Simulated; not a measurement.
**NO (doublet): correlated methods under varied settings at distance N1–O2 = 3.034 Å**

What do other methods and options give for NO (doublet) at this geometry, and how long do they take?

Computed with an electronic-structure code, Gaussian basis. Level: the settings change from run to run.

38 further runs of the same task are left out: 7 for a known fault of the program, 20 that didn't finish, 11 set aside as unsound or not needed.

**1. The geometry**

The geometry derives from a PBE0/def2-TZVP stationary point (not a proven minimum). One bond is set to the value named and the two fragments are kept rigid.

2 atoms, charge 0, spin multiplicity 2.

Atoms are counted from 1 here; the program's logs count them from 0.

No contacts short enough for the rule that draws bonds.

**2. HF/6-31++G****

File in.yaml:

```yaml
crystal:
  periodic: [false, false, false]
  atoms:
    - {symbol: N, position_ang: [0.000000, 0.000000, 0.000000]}
    - {symbol: O, position_ang: [0.000000, 0.000000, 3.034000]}
basis:
  gaussian: {orbitals: "6-31++G**"}
magnetization: {spin_polarized: false, initial_magnetization: 1}
hamiltonian: {xc: hf}
output: {forces: true, orbitals: {seedname: orbitals}}
```

Run with:

```console
$ dft run in.yaml --threads 1 --pin off --events-out ev --progress --plain --max-ram 2393MiB
```

The program printed (excerpt; [...] marks lines left out):

```text
Functional definition: HF
  name "HF"
  cite "Fock, Z. Phys. 61, 126 (1930) doi:10.1007/BF01340294"
  parent pbe
[...]
338 factors; integrals over basis functions are off by at most 6.1e-4 eV
[...]
mean field -3507.79747668 eV, -128.9091795974 hartree, gradient 3.5e-6 eV, S^2 0.750000; 16 other end points of the search recorded, 0 dependent functions left out
[...]
reference -3507.79747668 eV, -128.9091795974 hartree; 8, 7 occupied and 30, 31 virtual orbitals, 338 factors
Total energy: -3507.79747668 eV, -128.9091795974 hartree
Atom 0 at     0.000000     0.000000     0.000000 Å, force     0.000000     0.000000     0.175976 eV/Å
Atom 1 at     0.000000     0.000000     3.034000 Å, force    -0.000000    -0.000000    -0.175976 eV/Å
Dipole moment:     0.000000     0.000000    -0.039048 e Å
```

It took 0.87 s on 1 thread of Arm Neoverse V2, shared host.

**3. CCSD on UHF/6-31G**

File in.yaml:

```yaml
crystal:
  periodic: [false, false, false]
  atoms:
    - {symbol: N, position_ang: [0.000000, 0.000000, 0.000000]}
    - {symbol: O, position_ang: [0.000000, 0.000000, 3.034000]}
basis:
  gaussian: {orbitals: 6-31G}
magnetization: {spin_polarized: true, initial_magnetization: 1}
correlation: {method: ccsd, electrons: valence}
scf: {omitted_lower_state_checks: [cluster_reference]}
```

Same command.

The program printed (excerpt; [...] marks lines left out):

```text
Functional definition: HF
  name "HF"
  cite "Fock, Z. Phys. 61, 126 (1930) doi:10.1007/BF01340294"
  parent pbe
[...]
210 factors; integrals over basis functions are off by at most 1.0e-4 eV
[...]
mean field -3514.76864853 eV, -129.1653654376 hartree, gradient 6.5e-6 eV, S^2 2.754085; 12 other end points of the search recorded, 0 dependent functions left out
2 core orbitals not correlated: weight in the atoms' cores, before any rotation towards them, 1.000 or more for the frozen orbitals, at most 0.000 for the correlated occupied ones
reference -3514.76864853 eV, -129.1653654376 hartree; 6, 5 occupied and 10, 11 virtual orbitals, 210 factors
second order -2.08979122 eV of doubles, -0.00000000 eV of singles
cycle   1  -2.39332420 eV  change   -3.0e-1 eV  update   3.1e-2
[...]
cycle  19  -2.50769626 eV  change    4.0e-6 eV  update   1.2e-5
Total energy: -3517.27634479 eV, -129.2575215756 hartree
Checks for a lower state left out: cluster_reference
```

It took 0.48 s on 1 thread of Arm Neoverse V2, shared host.

From the report: ⟨S²⟩ of the determinant 2.754 (pure doublet: 0.75); correlation -2.5077 eV; T1 0.005; largest double amplitude 0.05. The determinant is far from a pure spin state, so its energy mixes those of several spin states (harmless only where they are near-degenerate, as at dissociation).

**4. MRCISD+Q(3,7)/6-31G**

File in.yaml:

```yaml
crystal:
  periodic: [false, false, false]
  atoms:
    - {symbol: N, position_ang: [0.000000, 0.000000, 0.000000]}
    - {symbol: O, position_ang: [0.000000, 0.000000, 3.034000]}
basis:
  gaussian: {orbitals: 6-31G}
magnetization: {spin_polarized: false, initial_magnetization: 1}
correlation: {method: fic_mrcisd_q, electrons: outside_noble_gas, active_space: {window: {electrons: 3, orbitals: 7}, states: [{multiplicity: 2, weights: [1, 0.5, 0.5, 0.5]}]}}
accuracy: high
```

Launched as before.

The program printed (excerpt; [...] marks lines left out):

```text
Functional definition: HF
  name "HF"
  cite "Fock, Z. Phys. 61, 126 (1930) doi:10.1007/BF01340294"
  parent pbe
[...]
335 factors; integrals over basis functions are off by at most 9.7e-9 eV
[...]
mean field -3507.59030968 eV, -128.9015663508 hartree, gradient 8.8e-9 eV, S^2 0.750000; 24 other end points of the search recorded, 0 dependent functions left out
reference -3507.59030968 eV, -128.9015663508 hartree; 8, 7 occupied and 10, 11 virtual orbitals, 335 factors
state -3510.98380317 eV, -129.0262749363 hartree
state -3510.90749210 eV, -129.0234705562 hartree
state -3508.83848750 eV, -128.9474360394 hartree
state -3508.83846474 eV, -128.9474352030 hartree
contracted CI cycle   1: correlation 0.00000000 eV, 0.0000000000 hartree, residual 1.49e1 eV
contracted CI cycle   2: correlation -2.81477377 eV, -0.1034410279 hartree, residual 3.18e0 eV
contracted CI cycle   3: correlation -2.99769657 eV, -0.1101633172 hartree, residual 1.17e0 eV
[...]
contracted CI cycle  37: correlation -2.92679071 eV, -0.1075575749 hartree, residual 6.91e-6 eV
contracted CI cycle  38: correlation -2.92679071 eV, -0.1075575749 hartree, residual 2.40e-6 eV
contracted CI cycle  39: correlation -2.92679071 eV, -0.1075575749 hartree, residual 7.46e-7 eV
contracted CI cycle  40: correlation -2.92679071 eV, -0.1075575749 hartree, residual 2.43e-7 eV
state -3508.86005075 eV, -128.9482284741 hartree; corrected -3512.11570022 eV, -129.0678713855 hartree
state -3510.98380317 eV, -129.0262749363 hartree; corrected -3514.27816015 eV, -129.1473403223 hartree
state -3510.90749210 eV, -129.0234705562 hartree; corrected -3514.19517595 eV, -129.1442907092 hartree
state -3508.83848750 eV, -128.9474360394 hartree; corrected -3512.02983129 eV, -129.0647157606 hartree
state -3508.83846474 eV, -128.9474352030 hartree; corrected -3512.02987063 eV, -129.0647172064 hartree
[...]
WARN: 1 active orbitals are nearly empty or full. The corrections depend on them more than the energy does, and are more stable in an active space without them
Total energy: -3513.36223964 eV, -129.1136808641 hartree
```

Wall time 20 s (1 thread of Arm Neoverse V2, shared host).

From the report: 75 determinants; active occupations (of the averaged states) 1.00, 1.00, 0.80, 0.20, 0.00, 0.00, 0.00. The report marks this result as in doubt.

**5. CISD/6-31G**

File in.yaml:

```yaml
crystal:
  periodic: [false, false, false]
  atoms:
    - {symbol: N, position_ang: [0.000000, 0.000000, 0.000000]}
    - {symbol: O, position_ang: [0.000000, 0.000000, 3.034000]}
basis:
  gaussian: {orbitals: 6-31G}
magnetization: {spin_polarized: false, initial_magnetization: 1}
correlation: {active_space: {ras: {orbitals: [5, 1, 10], electrons: 11, max_holes: 2, max_particles: 2}, fixed_orbitals: true}}
scf: {lower_state_search: off}
```

Launched as before.

The program printed:

```text
Functional definition: HF
  name "HF"
  cite "Fock, Z. Phys. 61, 126 (1930) doi:10.1007/BF01340294"
  parent pbe
  exchange = exact_x
  correlation = 0
these checks for a lower state are left out or cut short: stability, starts, cluster_reference, orbital_swaps, neighbouring_geometries, increment
210 factors; integrals over basis functions are off by at most 1.0e-4 eV
mean field evaluation 1: about -3463.7691 eV, gradient 7.7e1 eV
mean field evaluation 2: about -3463.7692 eV, gradient 7.7e1 eV
mean field evaluation 4: about -3382.8930 eV, gradient 1.4e2 eV
mean field evaluation 8: about -3470.0276 eV, gradient 9.4e1 eV
mean field evaluation 16: about -3507.5300 eV, gradient 3.9e-2 eV
mean field -3507.52998470 eV, -128.8993494484 hartree, gradient 8.7e-6 eV, S^2 0.750000; 0 other end points of the search recorded, 0 dependent functions left out
reference -3507.52998470 eV, -128.8993494484 hartree; 8, 7 occupied and 10, 11 virtual orbitals, 210 factors
state -3514.58937356 eV, -129.1587772041 hartree
Total energy: -3514.58937356 eV, -129.1587772041 hartree
Checks for a lower state left out: stability, starts, cluster_reference, orbital_swaps, neighbouring_geometries, increment
```

Run time: 0.42 s. Hardware: 1 thread of Arm Neoverse V2, shared host.

From the report: 1,570 determinants.

**6. NEVPT4(SD)(3,4)/6-31G**

File in.yaml:

```yaml
crystal:
  periodic: [false, false, false]
  atoms:
    - {symbol: N, position_ang: [0.000000, 0.000000, 0.000000]}
    - {symbol: O, position_ang: [0.000000, 0.000000, 3.034000]}
basis:
  gaussian: {orbitals: 6-31G}
magnetization: {spin_polarized: false, initial_magnetization: 1}
correlation: {method: fic_nevpt4_sd, electrons: outside_noble_gas, active_space: {window: {electrons: 3, orbitals: 4}}}
```

The command is unchanged.

The program printed (excerpt; [...] marks lines left out):

```text
Functional definition: HF
  name "HF"
  cite "Fock, Z. Phys. 61, 126 (1930) doi:10.1007/BF01340294"
  parent pbe
[...]
210 factors; integrals over basis functions are off by at most 1.0e-4 eV
[...]
mean field -3507.59029831 eV, -128.9015659328 hartree, gradient 9.7e-6 eV, S^2 0.750000; 24 other end points of the search recorded, 0 dependent functions left out
reference -3507.59029831 eV, -128.9015659328 hartree; 8, 7 occupied and 10, 11 virtual orbitals, 210 factors
state -3510.87405003 eV, -129.0222415828 hartree
state -3510.87405003 eV, -129.0222415828 hartree; corrected -3514.07851935 eV, -129.1400036580 hartree
state -3510.84346137 eV, -129.0211174702 hartree
state -3510.84346137 eV, -129.0211174702 hartree; corrected -3514.03740034 eV, -129.1384925623 hartree
state -3510.87405003 eV, -129.0222415828 hartree; corrected -3514.07851935 eV, -129.1400036580 hartree
state -3508.21193500 eV, -128.9244106597 hartree
state -3508.21193500 eV, -128.9244106597 hartree; corrected -3511.42363679 eV, -129.0424385236 hartree
state -3510.87405003 eV, -129.0222415828 hartree; corrected -3514.07851935 eV, -129.1400036580 hartree
state -3508.56876375 eV, -128.9375238746 hartree
state -3508.56876375 eV, -128.9375238746 hartree; corrected -3511.71089661 eV, -129.0529951273 hartree
state -3510.87405003 eV, -129.0222415828 hartree; corrected -3514.07851935 eV, -129.1400036580 hartree
[...]
WARN: 1 active orbitals are nearly empty or full. The corrections depend on them more than the energy does, and are more stable in an active space without them
Total energy: -3514.07851935 eV, -129.1400036580 hartree
```

Run time: 3 s. Hardware: 1 thread of Arm Neoverse V2, shared host.

From the report: 24 determinants; active occupations 1.02, 1.00, 0.98, 0.00. The report marks this result as in doubt.

**7. CCSDT/6-31G**

File in.yaml:

```yaml
crystal:
  periodic: [false, false, false]
  atoms:
    - {symbol: N, position_ang: [0.000000, 0.000000, 0.000000]}
    - {symbol: O, position_ang: [0.000000, 0.000000, 3.034000]}
basis:
  gaussian: {orbitals: 6-31G}
magnetization: {spin_polarized: true, initial_magnetization: 1}
hamiltonian: {xc: {name: PBE0}}
correlation: {method: ccsdt, electrons: outside_noble_gas}
accuracy: high
```

The command is unchanged.

The program printed (excerpt; [...] marks lines left out):

```text
Functional definition: PBE0
  name "PBE0"
  cite "Adamo & Barone, J. Chem. Phys. 110, 6158 (1999) doi:10.1063/1.478522"
  cite "Perdew, Burke & Ernzerhof, Phys. Rev. Lett. 77, 3865 (1996) doi:10.1103/PhysRevLett.77.3865"
  parent pbe
[...]
335 factors; integrals over basis functions are off by at most 9.7e-9 eV
[...]
mean field -3524.10603172 eV, -129.5085079407 hartree, gradient 9.2e-9 eV, S^2 2.736392; 3 other end points of the search recorded, 0 dependent functions left out
2 core orbitals not correlated: weight in the atoms' cores, before any rotation towards them, 1.000 or more for the frozen orbitals, at most 0.000 for the correlated occupied ones
reference -3514.69143560 eV, -129.1625279148 hartree; 6, 5 occupied and 10, 11 virtual orbitals, 335 factors
second order -2.11731424 eV of doubles, -0.04167198 eV of singles
cycle   1  -2.45512923 eV  change   -3.0e-1 eV  update   3.3e-2
[...]
cycle 293  -2.58954113 eV  change  -8.8e-12 eV  update  9.6e-11
Total energy: -3517.28097672 eV, -129.2576917959 hartree
```

It took 8.5 s on 1 thread of Arm Neoverse V2, shared host.

From the report: ⟨S²⟩ of the determinant 2.736 (pure doublet: 0.75); correlation -2.5895 eV; T1 0.007; largest double amplitude 0.13. The determinant is far from a pure spin state, so its energy mixes those of several spin states (harmless only where they are near-degenerate, as at dissociation). The orbitals are Kohn-Sham ones, so correlation energy and T1 don't compare with those on Hartree-Fock orbitals.

**8. CCSD on UHF/cc-pVDZ**

File in.yaml:

```yaml
crystal:
  periodic: [false, false, false]
  atoms:
    - {symbol: N, position_ang: [0.000000, 0.000000, 0.000000]}
    - {symbol: O, position_ang: [0.000000, 0.000000, 3.034000]}
basis:
  gaussian: {orbitals: cc-pVDZ}
magnetization: {spin_polarized: true, initial_magnetization: 1}
correlation: {method: ccsd, electrons: outside_noble_gas}
accuracy: high
```

The command is unchanged.

The program printed (excerpt; [...] marks lines left out):

```text
Functional definition: HF
  name "HF"
  cite "Fock, Z. Phys. 61, 126 (1930) doi:10.1007/BF01340294"
  parent pbe
[...]
456 factors; integrals over basis functions are off by at most 1.9e-9 eV
[...]
mean field -3515.26037012 eV, -129.1834358728 hartree, gradient 7.5e-9 eV, S^2 2.754462; 29 other end points of the search recorded, 0 dependent functions left out
determinant -3515.26037012 eV, -129.1834358728 hartree, with singles and doubles -3520.81906305 eV, -129.3877140702 hartree
determinant -3515.24204221 eV, -129.1827623346 hartree, with singles and doubles -3520.79879240 eV, -129.3869691375 hartree
determinant -3513.59970475 eV, -129.1224075460 hartree, with singles and doubles -3519.87867020 eV, -129.3531552705 hartree
determinant -3513.59889478 eV, -129.1223777801 hartree, with singles and doubles -3519.87803819 eV, -129.3531320445 hartree
[...]
determinant -3512.55709028 eV, -129.0840921709 hartree, with singles and doubles -3519.07691862 eV, -129.3236914432 hartree
determinant -3508.11735261 eV, -128.9209348209 hartree, with singles and doubles -3515.15966489 eV, -129.1797350240 hartree
determinant -3515.26037012 eV, -129.1834358728 hartree, with singles and doubles -3520.81913744 eV, -129.3877168040 hartree
determinant -3515.24204221 eV, -129.1827623346 hartree, with singles and doubles -3520.79882444 eV, -129.3869703149 hartree
2 core orbitals not correlated: weight in the atoms' cores, before any rotation towards them, 1.000 or more for the frozen orbitals, at most 0.000 for the correlated occupied ones
reference -3515.26037012 eV, -129.1834358728 hartree; 6, 5 occupied and 20, 21 virtual orbitals, 456 factors
second order -4.71102470 eV of doubles, -0.00000000 eV of singles
cycle   1  -5.55876518 eV  change    2.1e-6 eV  update   3.4e-6
[...]
cycle  22  -5.55876472 eV  change  -4.7e-11 eV  update   1.2e-9
Total energy: -3520.81913484 eV, -129.3877167084 hartree
```

Run time: 3.6 s. Hardware: 1 thread of Arm Neoverse V2, shared host.

From the report: ⟨S²⟩ of the determinant 2.754 (pure doublet: 0.75); correlation -5.5588 eV; T1 0.004; largest double amplitude 0.05. The determinant is far from a pure spin state, so its energy mixes those of several spin states (harmless only where they are near-degenerate, as at dissociation).

**9. BCCD on UHF/6-31++G****

File in.yaml:

```yaml
crystal:
  periodic: [false, false, false]
  atoms:
    - {symbol: N, position_ang: [0.000000, 0.000000, 0.000000]}
    - {symbol: O, position_ang: [0.000000, 0.000000, 3.034000]}
basis:
  gaussian: {orbitals: "6-31++G**"}
magnetization: {spin_polarized: true, initial_magnetization: 1}
correlation: {method: bccd, electrons: outside_noble_gas}
scf: {lower_state_search: light}
output: {forces: true}
```

Same command.

The program printed (excerpt; [...] marks lines left out):

```text
Functional definition: HF
  name "HF"
  cite "Fock, Z. Phys. 61, 126 (1930) doi:10.1007/BF01340294"
  parent pbe
[...]
338 factors; integrals over basis functions are off by at most 6.1e-4 eV
[...]
mean field -3514.98343107 eV, -129.1732585503 hartree, gradient 1.1e-6 eV, S^2 2.761387; 24 other end points of the search recorded, 0 dependent functions left out
determinant -3514.98343107 eV, -129.1732585503 hartree, with singles and doubles -3520.49144426 eV, -129.3756743016 hartree
determinant -3514.95108973 eV, -129.1720700283 hartree, with singles and doubles -3520.45355402 eV, -129.3742818613 hartree
determinant -3513.32448761 eV, -129.1122935029 hartree, with singles and doubles -3519.50135360 eV, -129.3392891410 hartree
determinant -3513.32330629 eV, -129.1122500900 hartree, with singles and doubles -3519.54621559 eV, -129.3409377888 hartree
[...]
determinant -3514.98343107 eV, -129.1732585503 hartree, with singles and doubles -3520.54934731 eV, -129.3778021996 hartree
determinant -3514.95108973 eV, -129.1720700283 hartree, with singles and doubles -3520.51037548 eV, -129.3763700114 hartree
2 core orbitals not correlated: weight in the atoms' cores, before any rotation towards them, 1.000 or more for the frozen orbitals, at most 0.000 for the correlated occupied ones
reference -3514.98343107 eV, -129.1732585503 hartree; 6, 5 occupied and 30, 31 virtual orbitals, 338 factors
second order -4.67470674 eV of doubles, -0.00000000 eV of singles
cycle   1  -5.56158122 eV  change    4.3e-3 eV  update   3.5e-3
[...]
cycle  11  -5.56026493 eV  change    1.9e-9 eV  update   1.3e-8
[...]
Total energy: -3520.54369599 eV, -129.3775945175 hartree
Atom 0 at     0.000000     0.000000     0.000000 Å, force     0.000000    -0.000000     0.018754 eV/Å
Atom 1 at     0.000000     0.000000     3.034000 Å, force    -0.000000     0.000000    -0.018754 eV/Å
Dipole moment:    -0.000000     0.000000    -0.006375 e Å
```

It took 9.5 s on 1 thread of Arm Neoverse V2, shared host.

From the report: ⟨S²⟩ of the determinant 2.761 (pure doublet: 0.75); correlation -5.5603 eV; largest double amplitude 0.04. The determinant is far from a pure spin state, so its energy mixes those of several spin states (harmless only where they are near-degenerate, as at dissociation).

**10. The runs in one table**

Where basis and cores are those of an earlier FCI/6-31G run (-3517.3004 eV), and the state is the same kind, the miss against it is given. † marks a result that the program doubts.

```tsv
level	correlated	functions	energy (eV)	from FCI (meV)	time
HF/6-31++G**		38	-3507.7975		0.87 s
CCSD on UHF/6-31G	valence	18	-3517.2763	24.1	0.48 s
MRCISD+Q(3,7)/6-31G (mean of several states) †	outside noble gas	18	-3513.3622		20 s
CISD/6-31G	outside noble gas	18	-3514.5894	2711.1	0.42 s
NEVPT4(SD)(3,4)/6-31G †	outside noble gas	18	-3514.0785	3221.9	3 s
CCSDT/6-31G (on PBE0 orbitals)	outside noble gas	18	-3517.2810	19.5	8.5 s
CCSD on UHF/cc-pVDZ	outside noble gas	28	-3520.8191		3.6 s
BCCD on UHF/6-31++G**	outside noble gas	38	-3520.5437		9.5 s
```

**11. Outcome**

```
quantity                                                 value
    runs                                                     8
quickest                                    CISD/6-31G, 0.42 s
 slowest  MRCISD+Q(3,7)/6-31G (mean of several states) †, 20 s
```

In words: Total energies in different bases, with other cores or another treatment of relativity can't be set against each other. MRCISD+Q(3,7)/6-31G (mean of several states) † took 47 times as long as CISD/6-31G; the jobs differ in more than the method. Among the correlated runs with a miss given, it spans +19 to +3222 meV. Cores frozen from Kohn-Sham orbitals shift the total energy.
